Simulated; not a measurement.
Where PBE misses the bulk modulus: 13 values for a set of simple (sp) metals

PBE was set against 13 reference values (fcc Al, bcc Ba, hcp Cd, bcc Cs, body-centred tetragonal In, bcc K, bcc Li, hcp Mg, bcc Na, fcc Pb, fcc Sr, hcp Tl, hcp Zn), measured values corrected to a static lattice. Its mean error is -11.1 % and its mean absolute error 11.2 % (median 7.2 %); 8 of 13 lie within 10 %, and the value is below the reference in 12 of 13 cases.

All rows, largest deviation first (by %; values in GPa; a dash: no usable value at that level):

| solid | reference | PBE | PBE error (%) | HSE06 | PBE0 | r²SCAN |
|---|---|---|---|---|---|---|
| hcp Tl | 37.4 | 26.2 | -30 | – | – | 31.5 |
| hcp Cd | 53.8§ (50.7–53.8) | 38.4 | -29 | – | – | 43.9 |
| body-centred tetragonal In | 44.7† | 35.5 | -21 | – | – | 42.3 |
| fcc Pb | 47 | 39.2 | -16.6 | 42.2 | 43.5 | 43.7 |
| hcp Zn | 69.7 (64.7–69.7) | 62.5 | -10.4 | – | – | 75.6 |
| bcc Cs | 2.11 (2.11–2.35) | 1.96 | -7.3 | 1.92 | 1.94 | 1.85 |
| fcc Sr | 12.5 | 11.6 | -7.2 | 11.5 | 10.7 | 11.7 |
| bcc Ba | 9.34 (9.34–10.6) | 8.70 | -6.9 | 7.98 | 8.45 | 8.39 |
| hcp Mg | 38.6† | 36.0 | -6.7 | – | – | 39.6 |
| fcc Al | 80.8 (77.1–82.0) | 76.9 | -4.8 | 82.6 | 83.2 | 92.8 |
| bcc K | 3.75 | 3.58 | -4.5 | 3.47 | 3.46 | 3.44 |
| bcc Na | 7.9 | 7.77 | -1.7 | 7.53 | 7.55 | 7.66 |
| bcc Li | 13.8 (13.1–13.9) | 13.9 | +0.8 | 13.4 | 13.3 | 13.1 |

All these references are brought to a static lattice.

Spin–orbit coupling is left out, also for the solids with elements from indium on (bcc Ba, bcc Cs, body-centred tetragonal In, fcc Pb, hcp Tl); its size isn't shown.

† marks references with one source in our tables, § those from which a value of another source on file, of any temperature and not printed here, differs by over 15 %; either can be at fault.

Brackets give the range of the sources taken for a reference, where it is wide; it can hold other temperatures.

Differences are worked out from unrounded values.

Programs: an electronic-structure code.

The program's runs of these crystals have no spin polarisation.

Each level is taken at its own relaxed cell. Caveats: the cell is over a tenth larger than the published one (another phase or state, or a fault of the published cell, is possible) (PBE: hcp Tl). The program's density-functional and Hartree–Fock values are scalar-relativistic unless marked +SOC, with PAW data made under PBE.

Not in this set, of the simple (sp) metals with a reference value in our tables and a result at some level: 3 for sources at odds; 1 for a reference at room or unstated temperature. These can be a level's best or worst cases. Solids held back whole aren't counted. Layered and molecular crystals are counted apart. The metals Ce to Yb are counted apart.

References as tabulated in Levämäki et al. (2014), arXiv:1402.3671; Lejaeghere et al. (2013), arXiv:1204.2733; doi:10.1021/acs.jctc.3c00612; Mejia-Rodriguez and Trickey (2018), arXiv:1807.09216.
